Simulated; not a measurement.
Data sheet: ZrSi$_{2}$ (DFT)

ZrSi2:
```cif
data_Si4Zr2
_chemical_formula_sum 'Si4 Zr2'
_space_group_name_H-M_alt 'P 1'
_space_group_IT_number 1
_cell_length_a 7.47434
_cell_length_b 7.47434
_cell_length_c 3.63430
_cell_angle_alpha 90.000
_cell_angle_beta 90.000
_cell_angle_gamma 151.736
loop_
_space_group_symop_operation_xyz
  'x, y, z'
loop_
_atom_site_label
_atom_site_type_symbol
_atom_site_fract_x
_atom_site_fract_y
_atom_site_fract_z
_atom_site_occupancy
Si1 Si 0.94617 0.05383 0.75000 1
Si2 Si 0.05383 0.94617 0.25000 1
Si3 Si 0.24988 0.75012 0.75000 1
Si4 Si 0.75012 0.24988 0.25000 1
Zr1 Zr 0.60483 0.39517 0.75000 1
Zr2 Zr 0.39517 0.60483 0.25000 1
```

Space group Cmcm (No. 63); conventional cell a = 3.650 Å, b = 14.496 Å, c = 3.634 Å, α = 90.00°, β = 90.00°, γ = 90.00°.

Method: plane-wave PAW LDA. Structure relaxed to zero pressure with the same functional. Other levels are named where they apply.

### Cell and energy

```
Property                                                      Result
-----------------------------------------------------  -------------
Volume per atom                                             16.02 Å³
Density                                                   5.09 g/cm³
Formation energy from the elements (no fitted shifts)  -0.76 eV/atom
```

### Electronic structure

```
Item                                                                         Value
------------------------------------  --------------------------------------------
Electronic character                                             metallic (no gap)
Density of states at the Fermi level  0.20 states/eV per atom (mean over ±0.08 eV)
```

### Mechanics

```
Property                              Value
----------------------------------  -------
Bulk modulus (Birch–Murnaghan fit)  138 GPa
Pressure derivative B′                  3.9
```

### Phonons

```
Item                                           Result
-----------------------------  ----------------------
Highest zone-centre frequency                449 cm⁻¹
Zone-centre stability          no imaginary mode at Γ
```

Measured values beside these (the calculation is for a static lattice, so differences also hold thermal and zero-point effects unless the basis says static lattice):

| quantity | measured | LDA | basis and source |
|---|---|---|---|
| ΔH_f (eV/atom) | -0.62 | -0.76 | room temperature; 298 K; as given in Amanda Wang, Ryan Kingsbury, Matthew McDermott et al., Scientific Reports (2021), doi:10.1038/s41598-021-94550-5 |

Symmetry was held in the LDA relaxation. The run is not spin-polarised. As this level gives no gap, phonon frequencies hold no LO–TO term and depend on the k-mesh and smearing (Fermi–Dirac, 0.1 eV here). The references are the lowest solids computed at this level, not always the standard phases. Scalar-relativistic: spin–orbit coupling is off unless named, which matters more the heavier the elements.

Potentials: the later of the program's two PAW sets.
